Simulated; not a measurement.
# SiH2 (singlet): from Hartree-Fock to the top rungs at distance Si1–H2 = 2.461 Å, cc-pVDZ

Aim: climb from Hartree-Fock through coupled cluster and multireference methods for SiH2 (singlet) at one geometry and basis, and see what each rung misses.

Program: an electronic-structure code, Gaussian basis. Level of theory: cc-pVDZ, core rule «outside noble gas», up to 5 orbitals frozen. These are calculated values, not measurements.

Plan: UHF; CCSD(T) on RHF; CCSD(T) on UHF; BCCD(T) on RHF; CISD; CCSDT(Q) on RHF; CCSDT(Q) on UHF; CCSDTQ on RHF; CASSCF and MRCISD+Q, 2 electrons in 2 orbitals; CASSCF and NEVPT2, 2 electrons in 2 orbitals; CASSCF and MRCISD+Q, 6 electrons in 6 orbitals; CASSCF and NEVPT2, 6 electrons in 6 orbitals; Full CI.

15 further runs of the same task are left out: 2 for a mislabelled method, 8 that didn't finish, 5 set aside as unsound or not needed.

### 1 The system

The geometry derives from a PBE0/def2-TZVP stationary point (not a proven minimum). One bond is set to the value named and the two fragments are kept rigid.

3 atoms, charge 0, spin multiplicity 1.

Atoms are counted from 1 here; the program's logs count them from 0.

Bond lengths: Si1–H3 1.526 Å.

Geometry (Å):

```xyz
3

Si    0.0000   -0.0934    0.0224
H     0.0000    1.6284   -1.7360
H     0.0000    0.9739    1.1124
```

In the tables R marks a restricted determinant and U an unrestricted one; 'pair' is the active space of 2 electrons in 2 orbitals; 'valence' is the active space of 6 electrons in 6 orbitals; energies count from the table's Hartree-Fock row.

### 2 UHF

The input, in.yaml:

```yaml
crystal:
  periodic: [false, false, false]
  atoms:
    - {symbol: Si, position_ang: [0.000000, -0.093392, 0.022381]}
    - {symbol: H, position_ang: [0.000000, 1.628385, -1.736028]}
    - {symbol: H, position_ang: [0.000000, 0.973912, 1.112393]}
basis:
  gaussian: {orbitals: cc-pVDZ}
magnetization: {spin_polarized: true, initial_magnetization: 0}
hamiltonian: {xc: hf}
output: {orbitals: {seedname: orbitals}}
```

Started as:

```
$ dft run in.yaml --threads 1 --pin off --events-out ev --progress --plain --max-ram 2393MiB
```

Standard output:

```text
Functional definition: HF
  name "HF"
  cite "Fock, Z. Phys. 61, 126 (1930) doi:10.1007/BF01340294"
  parent pbe
  exchange = exact_x
  correlation = 0
272 factors; integrals over basis functions are off by at most 1.0e-3 eV
mean field evaluation 1: about -7888.6781 eV, gradient 7.0e0 eV
mean field evaluation 2: about -7888.6791 eV, gradient 7.0e0 eV
mean field evaluation 4: about -7889.3479 eV, gradient 5.8e-1 eV
mean field evaluation 8: about -7889.3550 eV, gradient 4.7e-4 eV
mean field evaluation 16: about -7889.7636 eV, gradient 2.6e-1 eV
mean field evaluation 32: about -7889.7734 eV, gradient 5.6e-3 eV
mean field evaluation 64: about -7889.5839 eV, gradient 1.1e0 eV
mean field evaluation 96: about -7889.6885 eV, gradient 3.8e-1 eV
mean field evaluation 128: about -7889.7607 eV, gradient 2.1e-1 eV
mean field evaluation 160: about -7889.7670 eV, gradient 4.2e-2 eV
mean field evaluation 192: about -7889.4104 eV, gradient 1.8e-1 eV
mean field -7889.77336114 eV, -289.9438231414 hartree, gradient 1.6e-5 eV, S^2 0.730701; 8 other end points of the search recorded, 0 dependent functions left out
reference -7889.77336114 eV, -289.9438231414 hartree; 8, 8 occupied and 20, 20 virtual orbitals, 272 factors
Total energy: -7889.77336114 eV, -289.9438231414 hartree
```

Run time: 0.39 s. Hardware: 1 thread of Arm Neoverse V1, shared host.

From the report: ⟨S²⟩ of the determinant 0.731 (pure singlet: 0.00). The determinant is far from a pure spin state, so its energy mixes those of several spin states (harmless only where they are near-degenerate, as at dissociation).

The unrestricted solution breaks the spin symmetry, so the restricted determinant is unstable here.

### 3 CCSD(T) on RHF

in.yaml: that of step 2 with these lines changed.

```diff
@@ -8,4 +8,3 @@
   gaussian: {orbitals: cc-pVDZ}
-magnetization: {spin_polarized: true, initial_magnetization: 0}
-hamiltonian: {xc: hf}
-output: {orbitals: {seedname: orbitals}}
+magnetization: {spin_polarized: false}
+correlation: {method: ccsd_t, electrons: outside_noble_gas}
```

Same command.

Standard output:

```text
Functional definition: HF
  name "HF"
  cite "Fock, Z. Phys. 61, 126 (1930) doi:10.1007/BF01340294"
  parent pbe
  exchange = exact_x
  correlation = 0
272 factors; integrals over basis functions are off by at most 1.0e-3 eV
mean field evaluation 1: about -7888.6781 eV, gradient 9.9e0 eV
mean field evaluation 2: about -7888.6791 eV, gradient 9.9e0 eV
mean field evaluation 4: about -7889.3479 eV, gradient 8.2e-1 eV
mean field evaluation 8: about -7889.3550 eV, gradient 6.2e-4 eV
mean field evaluation 16: about -7889.3550 eV, gradient 2.2e-6 eV
mean field -7889.35501611 eV, -289.9284492453 hartree, gradient 2.2e-6 eV, S^2 0.000000; 0 other end points of the search recorded, 0 dependent functions left out; unrestricted orbitals would lower it
5 core orbitals not correlated: weight in the atoms' cores, before any rotation towards them, 1.000 or more for the frozen orbitals, at most 0.000 for the correlated occupied ones
reference -7889.35501611 eV, -289.9284492453 hartree; 3, 3 occupied and 20, 20 virtual orbitals, 272 factors
second order -2.53448906 eV of doubles, -0.00000000 eV of singles
cycle   1  -3.13077108 eV  change   -6.0e-1 eV  update   9.4e-2
cycle   2  -3.53484753 eV  change   -4.0e-1 eV  update   5.0e-2
cycle   3  -3.57308276 eV  change   -3.8e-2 eV  update   1.7e-2
cycle   4  -3.57346234 eV  change   -3.8e-4 eV  update   6.2e-3
cycle   5  -3.57636152 eV  change   -2.9e-3 eV  update   2.3e-3
cycle   6  -3.57454629 eV  change    1.8e-3 eV  update   8.3e-4
cycle   7  -3.57533683 eV  change   -7.9e-4 eV  update   3.4e-4
cycle   8  -3.57537512 eV  change   -3.8e-5 eV  update   1.2e-4
cycle   9  -3.57527484 eV  change    1.0e-4 eV  update   3.3e-5
cycle  10  -3.57530658 eV  change   -3.2e-5 eV  update   1.1e-5
cycle  11  -3.57530564 eV  change    9.4e-7 eV  update   3.2e-6
perturbative correction -0.11736325 eV, -0.0043130200 hartree
Total energy: -7893.04768500 eV, -290.0641523240 hartree
```

It took 0.24 s on 1 thread of Arm Neoverse V1, shared host.

From the report: correlation -3.6927 eV; T1 0.035; largest double amplitude 0.26.

### 4 CCSD(T) on UHF

in.yaml: that of step 3 with these lines changed.

```diff
@@ -8,3 +8,3 @@
   gaussian: {orbitals: cc-pVDZ}
-magnetization: {spin_polarized: false}
+magnetization: {spin_polarized: true, initial_magnetization: 0}
 correlation: {method: ccsd_t, electrons: outside_noble_gas}
```

The command is unchanged.

Standard output:

```text
Functional definition: HF
  name "HF"
  cite "Fock, Z. Phys. 61, 126 (1930) doi:10.1007/BF01340294"
  parent pbe
  exchange = exact_x
  correlation = 0
272 factors; integrals over basis functions are off by at most 1.0e-3 eV
mean field evaluation 1: about -7888.6781 eV, gradient 7.0e0 eV
mean field evaluation 2: about -7888.6791 eV, gradient 7.0e0 eV
mean field evaluation 4: about -7889.3479 eV, gradient 5.8e-1 eV
mean field evaluation 8: about -7889.3550 eV, gradient 4.7e-4 eV
mean field evaluation 16: about -7889.7636 eV, gradient 2.6e-1 eV
mean field evaluation 32: about -7889.7734 eV, gradient 5.1e-3 eV
mean field evaluation 64: about -7889.3550 eV, gradient 3.0e-5 eV
mean field evaluation 96: about -7886.6551 eV, gradient 9.8e0 eV
mean field evaluation 128: about -7889.7677 eV, gradient 4.8e-3 eV
mean field evaluation 160: about -7889.7586 eV, gradient 4.4e-1 eV
mean field evaluation 192: about -7889.2895 eV, gradient 4.4e0 eV
mean field evaluation 224: about -7889.4215 eV, gradient 3.1e-1 eV
mean field evaluation 256: about -7889.5115 eV, gradient 2.4e0 eV
mean field evaluation 288: about -7887.8425 eV, gradient 1.9e0 eV
mean field evaluation 320: about -7887.3657 eV, gradient 1.4e-3 eV
mean field evaluation 352: about -7889.3548 eV, gradient 1.5e-2 eV
mean field evaluation 384: about -7889.7667 eV, gradient 1.7e-2 eV
mean field evaluation 416: about -7889.4035 eV, gradient 2.7e-3 eV
mean field evaluation 448: about -7880.5685 eV, gradient 3.4e0 eV
mean field evaluation 480: about -7889.3256 eV, gradient 8.9e-1 eV
mean field evaluation 512: about -7880.6783 eV, gradient 1.1e1 eV
mean field evaluation 544: about -7889.4035 eV, gradient 4.4e-3 eV
mean field evaluation 576: about -7887.5797 eV, gradient 1.2e-3 eV
mean field evaluation 608: about -7889.3548 eV, gradient 1.5e-2 eV
mean field -7889.77336114 eV, -289.9438231414 hartree, gradient 1.8e-6 eV, S^2 0.730700; 19 other end points of the search recorded, 0 dependent functions left out
determinant -7889.77336114 eV, -289.9438231414 hartree, with singles and doubles -7892.83011263 eV, -290.0561566868 hartree
determinant -7889.40353890 eV, -289.9302324247 hartree, with singles and doubles -7891.83342374 eV, -290.0195290455 hartree
determinant -7887.57970935 eV, -289.8632079249 hartree, with singles and doubles -7890.63181190 eV, -289.9753706251 hartree
determinant -7887.36568433 eV, -289.8553426507 hartree, with singles and doubles -7890.01540454 eV, -289.9527180722 hartree
determinant -7889.76676202 eV, -289.9435806284 hartree, with singles and doubles -7892.85850378 eV, -290.0572000422 hartree
determinant -7889.77336114 eV, -289.9438231414 hartree, with singles and doubles -7892.88479332 eV, -290.0581661649 hartree
determinant -7889.76676202 eV, -289.9435806284 hartree, with singles and doubles -7892.88483519 eV, -290.0581677036 hartree
determinant -7889.35501611 eV, -289.9284492453 hartree, with singles and doubles -7892.93126377 eV, -290.0598739225 hartree
5 core orbitals not correlated: weight in the atoms' cores, before any rotation towards them, 1.000 or more for the frozen orbitals, at most 0.000 for the correlated occupied ones
reference -7889.76676202 eV, -289.9435806284 hartree; 3, 3 occupied and 20, 20 virtual orbitals, 272 factors
second order -1.97602385 eV of doubles, -0.00000000 eV of singles
cycle   1  -3.11807235 eV  change    8.1e-7 eV  update   1.9e-6
perturbative correction -0.12321731 eV, -0.0045281527 hartree
Total energy: -7893.00805169 eV, -290.0626958265 hartree
```

Wall time 1.6 s (1 thread of Arm Neoverse V1, shared host).

From the report: ⟨S²⟩ of the determinant 0.635 (pure singlet: 0.00); correlation -3.2413 eV; T1 0.108; largest double amplitude 0.27. The determinant is far from a pure spin state, so its energy mixes those of several spin states (harmless only where they are near-degenerate, as at dissociation).

### 5 BCCD(T) on RHF

in.yaml: that of step 4 with these lines changed.

```diff
@@ -8,3 +8,3 @@
   gaussian: {orbitals: cc-pVDZ}
-magnetization: {spin_polarized: true, initial_magnetization: 0}
-correlation: {method: ccsd_t, electrons: outside_noble_gas}
+magnetization: {spin_polarized: false}
+correlation: {method: bccd_t, electrons: outside_noble_gas}
```

The command is unchanged.

Standard output:

```text
Functional definition: HF
  name "HF"
  cite "Fock, Z. Phys. 61, 126 (1930) doi:10.1007/BF01340294"
  parent pbe
  exchange = exact_x
  correlation = 0
272 factors; integrals over basis functions are off by at most 1.0e-3 eV
mean field evaluation 1: about -7888.6781 eV, gradient 9.9e0 eV
mean field evaluation 2: about -7888.6791 eV, gradient 9.9e0 eV
mean field evaluation 4: about -7889.3479 eV, gradient 8.2e-1 eV
mean field evaluation 8: about -7889.3550 eV, gradient 6.2e-4 eV
mean field evaluation 16: about -7889.3550 eV, gradient 2.2e-6 eV
mean field -7889.35501611 eV, -289.9284492453 hartree, gradient 2.2e-6 eV, S^2 0.000000; 0 other end points of the search recorded, 0 dependent functions left out; unrestricted orbitals would lower it
5 core orbitals not correlated: weight in the atoms' cores, before any rotation towards them, 1.000 or more for the frozen orbitals, at most 0.000 for the correlated occupied ones
reference -7889.35501611 eV, -289.9284492453 hartree; 3, 3 occupied and 20, 20 virtual orbitals, 272 factors
second order -2.53448906 eV of doubles, -0.00000000 eV of singles
cycle   1  -3.15226524 eV  change   -6.2e-1 eV  update   9.4e-2
cycle   2  -3.52357323 eV  change   -3.7e-1 eV  update   4.8e-2
cycle   3  -3.57106437 eV  change   -4.7e-2 eV  update   1.9e-2
cycle   4  -3.56426210 eV  change    6.8e-3 eV  update   7.4e-3
cycle   5  -3.56956749 eV  change   -5.3e-3 eV  update   2.9e-3
cycle   6  -3.56742246 eV  change    2.1e-3 eV  update   1.2e-3
cycle   7  -3.56683132 eV  change    5.9e-4 eV  update   4.9e-4
cycle   8  -3.56737778 eV  change   -5.5e-4 eV  update   1.5e-4
cycle   9  -3.56718768 eV  change    1.9e-4 eV  update   5.2e-5
cycle  10  -3.56719983 eV  change   -1.2e-5 eV  update   1.7e-5
cycle  11  -3.56719683 eV  change    3.0e-6 eV  update   5.4e-6
perturbative correction -0.12331264 eV, -0.0045316560 hartree
Total energy: -7893.04552558 eV, -290.0640729668 hartree
```

Wall time 0.3 s (1 thread of Arm Neoverse V1, shared host).

From the report: correlation -3.6905 eV; largest double amplitude 0.25.

### 6 CISD

in.yaml: that of step 5 with these lines changed.

```diff
@@ -8,3 +8,2 @@
   gaussian: {orbitals: cc-pVDZ}
-magnetization: {spin_polarized: false}
-correlation: {method: bccd_t, electrons: outside_noble_gas}
+correlation: {active_space: {ras: {orbitals: [3, 0, 20], electrons: 6, max_holes: 2, max_particles: 2}, fixed_orbitals: true}}
```

Launched as before.

Standard output:

```text
Functional definition: HF
  name "HF"
  cite "Fock, Z. Phys. 61, 126 (1930) doi:10.1007/BF01340294"
  parent pbe
  exchange = exact_x
  correlation = 0
272 factors; integrals over basis functions are off by at most 1.0e-3 eV
mean field evaluation 1: about -7888.6781 eV, gradient 9.9e0 eV
mean field evaluation 2: about -7888.6791 eV, gradient 9.9e0 eV
mean field evaluation 4: about -7889.3479 eV, gradient 8.2e-1 eV
mean field evaluation 8: about -7889.3550 eV, gradient 6.2e-4 eV
mean field -7889.35501611 eV, -289.9284492453 hartree, gradient 2.2e-6 eV, S^2 0.000000; 0 other end points of the search recorded, 0 dependent functions left out
reference -7889.35501611 eV, -289.9284492453 hartree; 8, 8 occupied and 20, 20 virtual orbitals, 272 factors
state -7892.69334385 eV, -290.0511305268 hartree
Total energy: -7892.69334385 eV, -290.0511305268 hartree
```

Run time: 0.39 s. Hardware: 1 thread of Arm Neoverse V1, shared host.

From the report: 2,809 determinants.

### 7 CCSDT(Q) on RHF

in.yaml: that of step 6 with these lines changed.

```diff
@@ -8,2 +8,3 @@
   gaussian: {orbitals: cc-pVDZ}
-correlation: {active_space: {ras: {orbitals: [3, 0, 20], electrons: 6, max_holes: 2, max_particles: 2}, fixed_orbitals: true}}
+magnetization: {spin_polarized: false}
+correlation: {method: ccsdt_q, electrons: outside_noble_gas}
```

The command is unchanged.

Standard output:

```text
Functional definition: HF
  name "HF"
  cite "Fock, Z. Phys. 61, 126 (1930) doi:10.1007/BF01340294"
  parent pbe
  exchange = exact_x
  correlation = 0
502 factors; integrals over basis functions are off by at most 1.4e-7 eV
mean field evaluation 1: about -7888.6781 eV, gradient 9.9e0 eV
mean field evaluation 2: about -7888.6791 eV, gradient 9.9e0 eV
mean field evaluation 4: about -7889.3479 eV, gradient 8.2e-1 eV
mean field evaluation 8: about -7889.3550 eV, gradient 6.4e-4 eV
mean field evaluation 16: about -7889.3550 eV, gradient 2.1e-6 eV
mean field -7889.35503103 eV, -289.9284497935 hartree, gradient 2.1e-6 eV, S^2 0.000000; 0 other end points of the search recorded, 0 dependent functions left out; unrestricted orbitals would lower it
5 core orbitals not correlated: weight in the atoms' cores, before any rotation towards them, 1.000 or more for the frozen orbitals, at most 0.000 for the correlated occupied ones
reference -7889.35503103 eV, -289.9284497935 hartree; 3, 3 occupied and 20, 20 virtual orbitals, 502 factors
second order -2.53455816 eV of doubles, -0.00000000 eV of singles
cycle   1  -3.13080717 eV  change   -6.0e-1 eV  update   9.8e-2
cycle   2  -3.61718702 eV  change   -4.9e-1 eV  update   5.5e-2
cycle   3  -3.71236816 eV  change   -9.5e-2 eV  update   2.4e-2
cycle   4  -3.71517519 eV  change   -2.8e-3 eV  update   1.0e-2
cycle   5  -3.72249379 eV  change   -7.3e-3 eV  update   3.3e-3
cycle   6  -3.71967780 eV  change    2.8e-3 eV  update   1.4e-3
cycle   7  -3.71999584 eV  change   -3.2e-4 eV  update   6.8e-4
cycle   8  -3.72078972 eV  change   -7.9e-4 eV  update   2.5e-4
cycle   9  -3.72041386 eV  change    3.8e-4 eV  update   1.1e-4
cycle  10  -3.72044977 eV  change   -3.6e-5 eV  update   5.7e-5
cycle  11  -3.72047351 eV  change   -2.4e-5 eV  update   3.0e-5
cycle  12  -3.72047778 eV  change   -4.3e-6 eV  update   1.1e-5
cycle  13  -3.72046482 eV  change    1.3e-5 eV  update   5.6e-6
cycle  14  -3.72046357 eV  change    1.2e-6 eV  update   2.0e-6
cycle  15  -3.72046396 eV  change   -3.8e-7 eV  update   9.2e-7
cycle  16  -3.72046439 eV  change   -4.4e-7 eV  update   3.5e-7
perturbative correction -0.00423189 eV, -0.0001555189 hartree
Total energy: -7893.07972731 eV, -290.0653298570 hartree
```

Run time: 0.72 s. Hardware: 1 thread of Arm Neoverse V1, shared host.

From the report: correlation -3.7247 eV; T1 0.036; largest double amplitude 0.28.

### 8 CCSDT(Q) on UHF

in.yaml: that of step 7 with these lines changed.

```diff
@@ -8,3 +8,3 @@
   gaussian: {orbitals: cc-pVDZ}
-magnetization: {spin_polarized: false}
+magnetization: {spin_polarized: true, initial_magnetization: 0}
 correlation: {method: ccsdt_q, electrons: outside_noble_gas}
```

The command is unchanged.

Standard output:

```text
Functional definition: HF
  name "HF"
  cite "Fock, Z. Phys. 61, 126 (1930) doi:10.1007/BF01340294"
  parent pbe
  exchange = exact_x
  correlation = 0
502 factors; integrals over basis functions are off by at most 1.4e-7 eV
mean field evaluation 1: about -7888.6781 eV, gradient 7.0e0 eV
mean field evaluation 2: about -7888.6791 eV, gradient 7.0e0 eV
mean field evaluation 4: about -7889.3479 eV, gradient 5.8e-1 eV
mean field evaluation 8: about -7889.3550 eV, gradient 4.8e-4 eV
mean field evaluation 16: about -7889.7637 eV, gradient 2.6e-1 eV
mean field evaluation 32: about -7889.7734 eV, gradient 5.2e-3 eV
mean field evaluation 64: about -7889.3550 eV, gradient 3.0e-5 eV
mean field evaluation 96: about -7886.6551 eV, gradient 9.8e0 eV
mean field evaluation 128: about -7889.7678 eV, gradient 4.8e-3 eV
mean field evaluation 160: about -7889.7587 eV, gradient 4.4e-1 eV
mean field evaluation 192: about -7889.2896 eV, gradient 4.4e0 eV
mean field evaluation 224: about -7889.4215 eV, gradient 3.1e-1 eV
mean field evaluation 256: about -7889.5116 eV, gradient 2.4e0 eV
mean field evaluation 288: about -7887.8425 eV, gradient 1.9e0 eV
mean field evaluation 320: about -7887.3657 eV, gradient 1.4e-3 eV
mean field evaluation 352: about -7889.3548 eV, gradient 1.7e-2 eV
mean field evaluation 384: about -7889.7668 eV, gradient 1.7e-2 eV
mean field evaluation 416: about -7889.4036 eV, gradient 2.8e-3 eV
mean field evaluation 448: about -7880.5684 eV, gradient 3.4e0 eV
mean field evaluation 480: about -7889.3258 eV, gradient 8.9e-1 eV
mean field evaluation 512: about -7880.6781 eV, gradient 1.1e1 eV
mean field evaluation 544: about -7889.4036 eV, gradient 4.7e-3 eV
mean field evaluation 576: about -7887.5797 eV, gradient 1.2e-3 eV
mean field evaluation 608: about -7889.3548 eV, gradient 1.7e-2 eV
mean field -7889.77338526 eV, -289.9438240279 hartree, gradient 5.1e-6 eV, S^2 0.730705; 18 other end points of the search recorded, 0 dependent functions left out
determinant -7889.77338526 eV, -289.9438240279 hartree, with singles and doubles -7892.83015201 eV, -290.0561581339 hartree
determinant -7889.40356423 eV, -289.9302333558 hartree, with singles and doubles -7891.83345915 eV, -290.0195303468 hartree
determinant -7887.57973091 eV, -289.8632087174 hartree, with singles and doubles -7890.63182935 eV, -289.9753712663 hartree
determinant -7887.36570736 eV, -289.8553434971 hartree, with singles and doubles -7890.01543265 eV, -289.9527191055 hartree
determinant -7889.76678611 eV, -289.9435815134 hartree, with singles and doubles -7892.85854449 eV, -290.0572015383 hartree
determinant -7889.77338526 eV, -289.9438240279 hartree, with singles and doubles -7892.88483571 eV, -290.0581677230 hartree
determinant -7889.76678611 eV, -289.9435815134 hartree, with singles and doubles -7892.88487671 eV, -290.0581692297 hartree
determinant -7889.35503103 eV, -289.9284497935 hartree, with singles and doubles -7892.93130303 eV, -290.0598753654 hartree
5 core orbitals not correlated: weight in the atoms' cores, before any rotation towards them, 1.000 or more for the frozen orbitals, at most 0.000 for the correlated occupied ones
reference -7889.76678611 eV, -289.9435815134 hartree; 3, 3 occupied and 20, 20 virtual orbitals, 502 factors
second order -1.97605575 eV of doubles, -0.00000000 eV of singles
cycle   1  -2.46516734 eV  change   -4.9e-1 eV  update   7.8e-2
cycle   2  -2.81825243 eV  change   -3.5e-1 eV  update   5.0e-2
cycle   3  -2.91579456 eV  change   -9.8e-2 eV  update   3.7e-2
cycle   4  -3.08338730 eV  change   -1.7e-1 eV  update   3.1e-2
cycle   5  -3.25804639 eV  change   -1.7e-1 eV  update   2.2e-2
cycle   6  -3.26946079 eV  change   -1.1e-2 eV  update   1.0e-2
cycle   7  -3.30599774 eV  change   -3.7e-2 eV  update   4.3e-3
cycle   8  -3.30472397 eV  change    1.3e-3 eV  update   2.4e-3
cycle   9  -3.30209671 eV  change    2.6e-3 eV  update   1.3e-3
cycle  10  -3.30687203 eV  change   -4.8e-3 eV  update   7.8e-4
cycle  11  -3.30604094 eV  change    8.3e-4 eV  update   3.7e-4
cycle  12  -3.30623676 eV  change   -2.0e-4 eV  update   1.9e-4
cycle  13  -3.30607696 eV  change    1.6e-4 eV  update   9.4e-5
cycle  14  -3.30594275 eV  change    1.3e-4 eV  update   3.9e-5
cycle  15  -3.30596946 eV  change   -2.7e-5 eV  update   2.1e-5
cycle  16  -3.30595208 eV  change    1.7e-5 eV  update   1.1e-5
cycle  17  -3.30595264 eV  change   -5.6e-7 eV  update   4.9e-6
cycle  18  -3.30595119 eV  change    1.5e-6 eV  update   2.4e-6
cycle  19  -3.30595515 eV  change   -4.0e-6 eV  update   1.3e-6
cycle  20  -3.30595675 eV  change   -1.6e-6 eV  update   4.8e-7
cycle  21  -3.30595706 eV  change   -3.1e-7 eV  update   2.6e-7
perturbative correction -0.00721725 eV, -0.0002652289 hartree
Total energy: -7893.07996041 eV, -290.0653384235 hartree
```

It took 4.2 s on 1 thread of Arm Neoverse V1, shared host.

From the report: ⟨S²⟩ of the determinant 0.635 (pure singlet: 0.00); correlation -3.3132 eV; T1 0.128; largest double amplitude 0.32. The determinant is far from a pure spin state, so its energy mixes those of several spin states (harmless only where they are near-degenerate, as at dissociation).

(Continued in part 2 of 2.)
